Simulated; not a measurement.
Relaxed-ion elastic tensor of InAs (zinc blende, F-43m) in GPa (Voigt order), plane-wave PAW PBEsol; density 5.59 g/cm³, 28.20 Å³ per atom.

```csv
,1,2,3,4,5,6
1,78.6,44.1,44.1,0.0,0.0,0.0
2,44.1,78.6,44.1,0.0,0.0,0.0
3,44.1,44.1,78.6,0.0,0.0,0.0
4,0.0,0.0,0.0,35.6,0.0,0.0
5,0.0,0.0,0.0,0.0,35.6,0.0
6,0.0,0.0,0.0,0.0,0.0,35.6
```

Question: Is the crystal mechanically stable?

Answer: Yes: the smallest eigenvalue of C is 34.5 GPa.

Question: Work out the Voigt, Reuss and Hill averages.

Answer: K_V = 55.6, K_R = 55.6, K_H = 55.6; G_V = 28.3, G_R = 25.0, G_H = 26.6 GPa.

Question: Give Young's modulus, Poisson's ratio, Pugh's ratio and the universal anisotropy index.

Answer: E = 9KG/(3K + G) = 68.9 GPa; ν = 0.29; K/G = 2.09 (ductile by the Pugh limit of 1.75); A_U = 5G_V/G_R + K_V/K_R − 6 = 0.66.

Question: Estimate the sound speeds and the Debye temperature.

Answer: v_l = √((K + 4G/3)/ρ) = 4040 m/s, v_t = √(G/ρ) = 2180 m/s, mean 2440 m/s; Θ = (h/k)(3n/4πV)^(1/3) v_m = 238 K.

Question: Give the Zener ratio and Young's modulus along [100], [110] and [111].

Answer: A = 2C44/(C11 − C12) = 2.06; 1/E = S11 − 2(S11 − S12 − S44/2)Γ with Γ = 0, 1/4, 1/3 gives 46.9, 72.2, 88.0 GPa.

Question: Solve the Christoffel equation for the three sound speeds along [100], [110], [111].

Answer: Eigenvalues of C_ijkl n_j n_l equal ρv². In km/s, slowest first: [100] 2.52, 2.52, 3.75; [110] 1.76, 2.52, 4.17; [111] 2.05, 2.05, 4.30.

Symmetry was held in the PBEsol relaxation. The measured gap is 0.44 eV (E0, Γ; static lattice; as given in arXiv:2302.06325), which this level misses. As this level gives no gap, shear constants depend on the k-mesh and smearing (Fermi–Dirac, 0.1 eV here).

Potentials: the earlier of the program's two PAW sets. The files were generated under PBE; for other functionals the program regenerates the frozen cores, and for LDA and PBEsol the local potential too.
